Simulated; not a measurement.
**Property card for Hf3N4**

Hf$_{3}$N$_{4}$:
```yaml
crystal:
  lattice:
    - [-3.32551, 3.32551, 3.32551]
    - [3.32551, -3.32551, 3.32551]
    - [3.32551, 3.32551, -3.32551]
  atoms:
    - { symbol: Hf, position: [0.25000, 0.62500, 0.37500] }
    - { symbol: Hf, position: [0.37500, 0.25000, 0.62500] }
    - { symbol: Hf, position: [0.75000, 0.87500, 0.12500] }
    - { symbol: Hf, position: [0.12500, 0.75000, 0.87500] }
    - { symbol: Hf, position: [0.62500, 0.37500, 0.25000] }
    - { symbol: Hf, position: [0.87500, 0.12500, 0.75000] }
    - { symbol: N, position: [0.13946, 0.13946, 0.13946] }
    - { symbol: N, position: [0.86054, 0.50000, 0.00000] }
    - { symbol: N, position: [0.50000, 0.00000, 0.36054] }
    - { symbol: N, position: [0.00000, 0.86054, 0.50000] }
    - { symbol: N, position: [0.36054, 0.50000, 0.00000] }
    - { symbol: N, position: [0.63946, 0.63946, 0.63946] }
    - { symbol: N, position: [0.00000, 0.36054, 0.50000] }
    - { symbol: N, position: [0.50000, 0.00000, 0.86054] }
```

Space group I-43d (No. 220); conventional cell a = 6.651 Å, b = 6.651 Å, c = 6.651 Å, α = 90.00°, β = 90.00°, γ = 90.00°.

Method: PBEsol (plane waves, PAW). Structure relaxed to zero pressure with the same functional. Other levels are named where they apply.

### Cell and energy

```
Property                                                       Value
-----------------------------------------------------  -------------
Volume per atom                                             10.51 Å³
Density                                                  13.35 g/cm³
Formation energy from the elements (no fitted shifts)  -1.71 eV/atom
```

### Electronic structure

```
Quantity                                                                                                                  Result
---------------------------------------------------------------------  ---------------------------------------------------------
Band gap                                                                                                        1.02 eV (direct)
Valence-band maximum                                                                                                        at Γ
Conduction-band minimum                                                                                                     at Γ
Electron effective mass, band 1 of 2 at the edge                       0.42 along [100], 0.38 along [110], 0.35 along [111] (mₑ)
Electron effective mass, band 2 of 2 at the edge                       0.29 along [100], 0.32 along [110], 0.35 along [111] (mₑ)
Hole effective mass, band 1 of 3 at the edge                             5.4 along [100], 5.4 along [110], 0.87 along [111] (mₑ)
Hole effective mass, band 2 of 3 at the edge                            5.4 along [100], 0.61 along [110], 0.87 along [111] (mₑ)
Hole effective mass, band 3 of 3 at the edge                           0.21 along [100], 0.30 along [110], 0.35 along [111] (mₑ)
Hole effective mass with spin–orbit coupling, band 1 of 2 at the edge    5.3 along [100], 1.2 along [110], 0.86 along [111] (mₑ)
Hole effective mass with spin–orbit coupling, band 2 of 2 at the edge  0.30 along [100], 0.37 along [110], 0.43 along [111] (mₑ)
HSE06 gap on the PBEsol cell                                                                                             2.03 eV
Gap with spin–orbit coupling                                                                                             0.91 eV
```

### Mechanics

```
Item                                                                                         Result
-----------------------------------------------------------  --------------------------------------
Elastic constants (relaxed ions, GPa)                               C11 = 461, C12 = 149, C44 = 143
Mechanical stability                                         stable (all eigenvalues of C positive)
Hill bulk and shear moduli                                                          253 and 148 GPa
Young's modulus                                                                             372 GPa
Poisson's ratio                                                                                0.25
Debye temperature from the elastic constants                                                  503 K
Piezoelectric stress constants (proper, relaxed ions, C/m²)                 e14 = e25 = e36 = -1.17
```

### Phonons

```
Quantity                                                            Result
--------------------------------------------------  ----------------------
Highest zone-centre frequency (without LO–TO term)                679 cm⁻¹
Zone-centre stability                               no imaginary mode at Γ
```

Measured values beside these (the calculation is for a static lattice, so differences also hold thermal and zero-point effects unless the basis says static lattice):

```tsv
quantity	measured	PBEsol	basis and source
gap (eV)	1.80	1.02 (0.91 with spin–orbit coupling); HSE06 2.03	N 1s X-ray absorption and emission; temperature not stated; as given in Mikhail Yablonskikh, Dmytro Dzivenko, Judith Bourguille et al., physica status solidi (a) (2013), doi:10.1002/pssa.201330338
```

Symmetry was held in the PBEsol relaxation. No spin polarisation was allowed. Signs of piezoelectric constants follow the polarity of the cell as given. The references are the lowest solids computed at this level, not always the standard phases (solids in place of the gases). Spin–orbit coupling is left out wherever it is not named.

Potentials: the later of the program's two PAW sets.
